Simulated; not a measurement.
CeO2 (fluorite): measured values beside static-lattice DFT from the program (plane waves, PAW), each functional on its own relaxed cell.

Basis and source of the measured values:
- a, V: 0 K or low temperature; 0 K; extrapolated to 0 K; as given in arXiv:2411.06536
- B₀: room temperature; as given in High Pressure Brillouin Spectroscopy and X-ray Diffraction of Cerium Dioxide, PMC8269805
- ε∞: temperature not stated; as given in Toward a consistent prediction of defect chemistry in CeO2 (PMC9835833)
- C11, C12, C44: temperature not stated; as given in Atomistic and experimental study on thermal conductivity of bulk and porous cerium dioxide (PMC6474893)
- ΔH_f: room temperature; 298 K; as given in CRC Handbook of Chemistry and Physics, Standard Thermodynamic Properties of Chemical Substances

```csv
quantity,measured,LDA,PBE,PBEsol,r²SCAN
a (Å),5.391,5.359,5.465,…,5.438
V (Å³/atom),13.06,12.82,13.60,…,13.40
B₀ (GPa),220,205,173,…,190
ε∞,5.31,7.81,–,…,7.03
C11 (GPa),403,375,–,…,362
C12 (GPa),105,120,–,…,105
C44 (GPa),60.0,67.2,–,…,54.6
ΔH_f (eV/atom),-3.76,-3.57,-3.41,…,-3.68
```

Task: What belongs in the gaps?

Result: 
- a (Å), PBEsol: 5.399
- V (Å³/atom), PBEsol: 13.11
- B₀ (GPa), PBEsol: 191
- ε∞, PBEsol: 7.84
- C11 (GPa), PBEsol: 357
- C12 (GPa), PBEsol: 109
- C44 (GPa), PBEsol: 58.9
- ΔH_f (eV/atom), PBEsol: -3.45

Where the basis is not the static lattice, differences also hold thermal and zero-point effects, which the calculations leave out.

The 4f states are in the valence; in CeO2 (Ce⁴⁺) they are formally empty, so the crystal is a non-magnetic insulator. All cells were relaxed under the symmetry of their starts (and spin orders); stability against distortions was not tested throughout. Named crystals with no word on spin ran without spin polarisation. No Hubbard U is applied. Spin–orbit coupling is left out wherever it is not named.

Potentials: the earlier of the program's two PAW sets. The files were generated under PBE; for other functionals the program regenerates the frozen cores, and for LDA and PBEsol the local potential too.

The program is a plane-wave DFT code.

Formation energies count from the lowest solids of the elements computed at the same level, not from gases, whereas the measured enthalpy counts from O2 gas.
